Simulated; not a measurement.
With plane-wave PAW PBE, MoSe2 in the hexagonal phase (P6_3/mmc; Mo on 2c, Se on 4f) relaxes to a = 3.321 Å, c = 15.155 Å. Mo has 6 nearest neighbours from 2.54 Å (trigonal prismatic); Se has 3 nearest neighbours from 2.54 Å (trigonal pyramidal). Its formation energy from the elements is -0.68 eV/atom, with no fitted shifts.

The Kohn–Sham gap is 1.42 eV (smallest direct gap 1.43 eV). The valence maximum lies at K and the conduction minimum on the K–Γ line, 47 % of the way from K (6 equivalent valleys).

Measured, for comparison: gap (eV) 1.09 [bulk 2H; room temperature; as given in Carlos M. O. Bastos, Rafael Besse, Juarez L. F. Da Silva et al., Physical Review Materials (2019), arXiv:1903.08112] against 1.42 (no spin–orbit coupling); a (Å) 3.289 [room temperature; 300 K; as given in arXiv:1605.07067] against 3.321; c (Å) 12.927 [room temperature; 300 K; as given in arXiv:1605.07067] against 15.155 (so far off that another phase or state, or a fault of the measured value, is possible). The calculation is for a static lattice.

Symmetry was held in the PBE relaxation. No spin polarisation was allowed. The volume lies over 15 % above that of the usual cell of this phase: another minimum, or an error of the functional. A crystal of weakly bound layers computed without a dispersion correction: the cell and the soft elastic constants depend strongly on that. The references are the lowest solids computed at this level, not always the standard phases. Scalar-relativistic: spin–orbit coupling is off unless named, which matters more the heavier the elements.

Potentials: the later of the program's two PAW sets.
